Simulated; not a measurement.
Computed properties of SnS

SnS:
```
CELL_PARAMETERS angstrom
     11.41056     0.00000     0.00000
      0.00000     3.95954     0.00000
      0.00000     0.00000     4.52712
ATOMIC_POSITIONS crystal
  Sn 0.62256 0.25000 0.36117
  Sn 0.37744 0.75000 0.63883
  Sn 0.87744 0.75000 0.86117
  Sn 0.12256 0.25000 0.13883
  S  0.34804 0.25000 0.01773
  S  0.65196 0.75000 0.98227
  S  0.15196 0.75000 0.51773
  S  0.84804 0.25000 0.48227
```

Space group Pnma (No. 62); conventional cell a = 11.411 Å, b = 3.960 Å, c = 4.527 Å, α = β = γ = 90.00°.

Method: the unnamed program at the r²SCAN+D4 level (PAW). The cell and atoms are relaxed at this level. Other levels are named where they apply.

**Cell and energy**

```json
{
 "volume_per_atom": "25.57 Å³",
 "density": "4.90 g/cm³",
 "Formation energy from the elements (no fitted shifts)": "-0.52 eV/atom"
}
```

**Electronic structure**

```json
{
  "band_gap": "1.19 eV (indirect)",
  "valence_band_maximum": "on the Γ–Z line, 91 % of the way from Γ (k = 0.000, 0.000, 0.456 in fractions of the reciprocal vectors)",
  "conduction_band_minimum": "on the Y–Γ line, 32 % of the way from Y (k = 0.000, 0.341, 0.000 in fractions of the reciprocal vectors) (2 equivalent valleys)",
  "smallest_direct_gap_on_the_standard_path": "1.51 eV",
  "electron_effective_mass": "0.21, 0.24, 0.52 mₑ (principal values)",
  "Electron effective mass with spin–orbit coupling": "0.21, 0.24, 0.50 mₑ (principal values)",
  "hole_effective_mass": "0.30, 0.50, 3.9 mₑ (principal values)",
  "Hole effective mass with spin–orbit coupling": "0.30, 0.50, 3.9 mₑ (principal values)",
  "HSE06 gap on the r²SCAN+D4 cell": "1.39 eV",
  "Gap with spin–orbit coupling": "1.18 eV"
}
```

**Mechanics**

```json
{
 "Elastic constants (relaxed ions, GPa)": "C11 = 32.4, C22 = 74.6, C33 = 28.9, C12 = 9.0, C13 = 10.0, C23 = 29.3, C44 = 32.3, C55 = 18.9, C66 = 19.8",
 "mechanical_stability": "stable (all eigenvalues of C positive)",
 "hill_bulk_and_shear_moduli": "23.0 and 17.4 GPa",
 "Young's modulus": "41.6 GPa",
 "Poisson's ratio": "0.20",
 "debye_temperature_from_the_elastic_constants": "210 K"
}
```

**Phonons**

```json
{
 "Highest zone-centre frequency (without LO–TO term)": "295 cm⁻¹",
 "zone_centre_stability": "no imaginary mode at Γ"
}
```

**Charges**

```json
{
 "bader_charges": "Sn +1.02, S -1.02 e"
}
```

Measured values beside these (the calculation is for a static lattice, so differences also hold thermal and zero-point effects unless the basis says static lattice):

| quantity | measured | r²SCAN+D4 | basis and source |
|---|---|---|---|
| gap (eV) | 1.08 | 1.19 (1.18 with spin–orbit coupling); HSE06 1.39 | compiled measured gap; kind and temperature not stated; temperature not stated; as given in Manish Kothakonda, Aaron D. Kaplan, Eric B. Isaacs et al., ACS Materials Au (2022), arXiv:2208.02841 |

Symmetry was held in the r²SCAN+D4 relaxation. The references are the lowest solids computed at this level, not always the standard phases. Spin–orbit coupling is left out wherever it is not named.

Potentials: the earlier of the program's two PAW sets. The files were generated under PBE; for other functionals the program regenerates the frozen cores, and for LDA and PBEsol the local potential too.
